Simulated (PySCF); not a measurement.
# BF (SMILES [B]F): levels of theory compared

Aim: a comparison of 6 runs (PBE0/STO-3G, r2SCAN/STO-3G, MP2/STO-3G, UMP2/STO-3G, CCSDT/STO-3G, FCI/STO-3G) of BF. Input form: a Python script.

The results are computed with PySCF 2.14.0.

### 1 Starting point

The species is BF (2 atoms), meant as a singlet with charge 0. As SMILES, `[B]F`. The B1–F2 distance was set to 2.779 Å, away from the relaxed value.

### 2 A single-point energy at PBE0/STO-3G (run 1)

input.py

```python
from pyscf import gto, dft

mol = gto.Mole()
mol.atom = [
    ('B', (0.000000, -0.000000, -1.525060)),
    ('F', (-0.000000, 0.000000, 1.253740)),
]
mol.max_memory = 1860
mol.spin = 0
mol.verbose = 4
mol.basis = 'sto-3g'
mol.build()

mf = dft.RKS(mol, xc='pbe0')
mf.conv_tol = 1e-10
mf.grids.level = 5
mf.kernel()
if not mf.converged:
    mf = mf.newton().run(mf.mo_coeff, mf.mo_occ)

e_final = mf.e_tot
print('Final energy', e_final)
```

Command:

```sh
$ OMP_NUM_THREADS=1 python input.py
```

Log:

```text
PySCF version 2.14.0

[INPUT] num. atoms = 2
[INPUT] num. electrons = 14
[INPUT] charge = 0
[INPUT] spin (= nelec alpha-beta = 2S) = 0
[INPUT] symmetry False subgroup None
[INPUT] Mole.unit = angstrom
[INPUT] Symbol           X                Y                Z      unit          X                Y                Z       unit  Magmom
[INPUT]  1 B      0.000000000000   0.000000000000  -1.525060000000 AA    0.000000000000   0.000000000000  -2.881945723529 Bohr   0.0
[INPUT]  2 F      0.000000000000   0.000000000000   1.253740000000 AA    0.000000000000   0.000000000000   2.369225231412 Bohr   0.0

nuclear repulsion = 8.56951723456168
number of shells = 6
number of NR pGTOs = 30
number of NR cGTOs = 10
basis = sto-3g
ecp = {}

[... 78 lines left out ...]
converged SCF energy = -122.400817051811
Final energy -122.40081705181095
```

Run time: 1.9 s. Hardware: 1 thread of Intel Xeon Platinum 8375C at 2.90GHz (Ice Lake), shared host; peak memory 0.15 GiB.

### 3 A single-point energy at r2SCAN/STO-3G (run 2)

job.py

```python
from pyscf import gto, dft

system = gto.Mole()
system.atom = '''
B        0.000000       0.000000      -1.525060
F        0.000000       0.000000       1.253740
'''
system.verbose = 4
system.spin = 0
system.basis = 'sto-3g'
system.max_memory = 1860
system.build()

calc0 = dft.RKS(system)
calc0.xc = 'r2scan'
calc0.grids.level = 5
calc0.conv_tol = 1e-10
calc0.kernel()
if not calc0.converged:
    calc0 = calc0.newton().run(calc0.mo_coeff, calc0.mo_occ)

e_final = calc0.e_tot
print('E = %.10f Eh' % e_final)
```

Command:

```sh
$ OMP_NUM_THREADS=1 python job.py
```

Log:

```text
PySCF version 2.14.0

[INPUT] num. atoms = 2
[INPUT] num. electrons = 14
[INPUT] charge = 0
[INPUT] spin (= nelec alpha-beta = 2S) = 0
[INPUT] symmetry False subgroup None
[INPUT] Mole.unit = angstrom
[INPUT] Symbol           X                Y                Z      unit          X                Y                Z       unit  Magmom
[INPUT]  1 B      0.000000000000   0.000000000000  -1.525060000000 AA    0.000000000000   0.000000000000  -2.881945723529 Bohr   0.0
[INPUT]  2 F      0.000000000000   0.000000000000   1.253740000000 AA    0.000000000000   0.000000000000   2.369225231412 Bohr   0.0

nuclear repulsion = 8.56951723456168
number of shells = 6
number of NR pGTOs = 30
number of NR cGTOs = 10
basis = sto-3g
ecp = {}

[... 114 lines left out ...]
SCF not converged.
SCF energy = -122.497078151204
[... 25 lines left out ...]
becke partition: Becke, JCP 88, 2547 (1988); DOI:10.1063/1.454033
pruning grids: <function nwchem_prune>
grids dens level: 5
symmetrized grids: False
atomic radii adjust function: <function treutler_atomic_radii_adjust>
small_rho_cutoff = 0
******** <class 'pyscf.dft.rks.RKS'> Newton solver flags ********
SCF tol = 1e-10
conv_tol_grad = None
max. SCF cycles = 50
direct_scf = True
direct_scf_tol = 1e-13
max_cycle_inner = 12
max_stepsize = 0.05
ah_start_tol = 1e+09
ah_level_shift = 0
ah_conv_tol = 1e-12
ah_lindep = 1e-14
ah_start_cycle = 1
ah_max_cycle = 40
ah_grad_trust_region = 2.5
kf_interval = 4
kf_trust_region = 5
canonicalization = True
Set conv_tol_grad to 1e-05
  HOMO = -0.0260468790650322  LUMO = -0.00754497604551294  gap/eV = 0.50346
Initial guess E= -122.497078151204  |g|= 0.000217909
macro= 0  E= -122.497078169238  delta_E= -1.80339e-08  |g|= 0.000217909  1 KF 3 JK
macro= 1  E= -122.497078169238  delta_E= 1.13687e-13  |g|= 3.22248e-06  1 KF 2 JK
Canonicalize SCF orbitals
macro X = 2  E=-122.497078169238  |g|= 3.22248e-06  total 3 KF 8 JK
converged SCF energy = -122.497078169238
E = -122.4970781692 Eh
```

It took 5.1 s on 1 thread of Intel Xeon Platinum 8375C at 2.90GHz (Ice Lake), shared host; peak memory 0.19 GiB.

Run 3 isn't shown in full; the table further down has it.

### 4 The energy at UMP2/STO-3G (run 4)

job.py

```python
from pyscf import gto, mp

molecule = gto.M(
    atom='''
B        0.000000       0.000000      -1.525060
F        0.000000       0.000000       1.253740
''',
    verbose=3,
    spin=0,
    max_memory=1860,
    basis='sto-3g',
    charge=0,
)

hf = molecule.UHF()
hf.conv_tol = 1e-10
hf.kernel()
if not hf.converged:
    hf = hf.newton().run(hf.mo_coeff, hf.mo_occ)
for _ in range(3):
    mo, _, stable, _ = hf.stability(return_status=True)
    if stable:
        break
    hf.kernel(hf.make_rdm1(mo, hf.mo_occ))

pt = mp.MP2(hf, frozen=2).run()
e_final = pt.e_tot
print('E(%s) = %.9f' % ('MP2', e_final))
```

Command:

```sh
$ OMP_NUM_THREADS=1 python job.py
```

Log:

```text
converged SCF energy = -121.939883854291  <S^2> = 7.1054274e-15  2S+1 = 1
<class 'pyscf.scf.uhf.UHF'> wavefunction has an internal instability
converged SCF energy = -122.137530843132  <S^2> = 0.98357953  2S+1 = 2.2213325
<class 'pyscf.scf.uhf.UHF'> wavefunction is stable in the internal stability analysis
E(UMP2) = -122.156299424587  E_corr = -0.0187685814558017
E(SCS-UMP2) = -122.160049309592  E_corr = -0.0225184664606925
E(MP2) = -122.156299425
```

It took 0.95 s on 1 thread of Intel Xeon Platinum 8375C at 2.90GHz (Ice Lake), shared host; peak memory 0.12 GiB.

Run 5 isn't shown in full; the table further down has it.

### 5 A single-point energy at FCI/STO-3G (run 6)

job.py

```python
from pyscf import gto, mcscf
from pyscf import fci

system = gto.Mole()
system.atom = '''
B    0.000000   0.000000  -1.525060
F    0.000000   0.000000   1.253740
'''
system.spin = 0
system.basis = 'sto-3g'
system.verbose = 3
system.max_memory = 1860
system.build()

hf = system.RHF()
hf.conv_tol = 1e-10
hf.kernel()
if not hf.converged:
    hf = hf.newton().run(hf.mo_coeff, hf.mo_occ)

cas = mcscf.CASCI(hf, hf.mo_coeff.shape[-1] - 2, (system.nelec[0] - 2, system.nelec[1] - 2))  # full CI above the frozen core
cas.fcisolver = fci.direct_spin0.FCI(system)  # even spin states alone
cas.kernel()
print('<S^2> = %.4f' % cas.fcisolver.spin_square(cas.ci, cas.ncas, cas.nelecas)[0])
e_tot = cas.e_tot
print('Final energy', e_tot)
```

Command:

```sh
$ OMP_NUM_THREADS=1 python job.py
```

Log:

```text
converged SCF energy = -121.939883854291
CASCI E = -122.182877188722  E(CI) = -29.8076170354474  S^2 = 0.0000000
<S^2> = 0.0000
Final energy -122.18287718872152
```

Wall time 0.85 s (1 thread of Intel Xeon Platinum 8375C at 2.90GHz (Ice Lake), shared host); peak memory 0.12 GiB.

### 6 All runs side by side

| run | level | integration grid | frozen core orbitals | follow instability | energy (Eh) | dipole moment (D) of the reference | HOMO energy (eV) | LUMO energy (eV) | wall time |
| --- | --- | --- | --- | --- | --- | --- | --- | --- | --- |
| 1 | PBE0/STO-3G | 5 | – | – | -122.400817 | 2.73 | -1.93 | 0.67 | 1.9 s |
| 2 | r2SCAN/STO-3G | 5 | – | – | -122.497078 | 2.45 | -0.71 | -0.21 | 5.1 s |
| 3 | MP2/STO-3G | – | 2 | – | -122.090224 | 3.83 | -3.36 | 4.17 | 0.73 s |
| 4 | UMP2/STO-3G | – | 2 | yes | -122.156299 | 0.10 | -5.59 | 7.80 | 0.95 s |
| 5 | CCSDT/STO-3G | – | 2 | – | -122.182094 | 3.83 | -3.36 | 4.17 | 1.1 s |
| 6 | FCI/STO-3G | – | 2 | – | -122.182877 | 3.83 | -3.36 | 4.17 | 0.85 s |

### 7 Results

| quantity | value |
| --- | --- |
| run 6: total energy | -122.18288 Eh |
| run 6: dipole moment (Hartree–Fock density) | 3.83 D |
| run 6: HOMO energy (Hartree–Fock orbitals) | -3.36 eV |
| run 6: LUMO energy (Hartree–Fock orbitals) | 4.17 eV |
| run 6: HOMO–LUMO gap (Hartree–Fock orbitals) | 7.53 eV |
| run 6: correlation energy (2 core orbitals frozen) | -243.0 mEh |

Against full CI in this basis: MP2 +92.7 mEh; UMP2 +26.6 mEh; CCSDT +0.8 mEh. Totals of different functionals can't be ranked against each other. In run 5 the T1 diagnostic is large, so a single reference may not serve. In runs 1, 2, 3, 4, 5, 6 the basis is minimal, so dipoles, gaps and forces are rough. Spin contamination of the reference: run 4 ⟨S²⟩ = 0.98. Values this far off mean a mixture of spin states, so those rows aren't the state named. All runs together took 11 s, the longest 5.1 s.
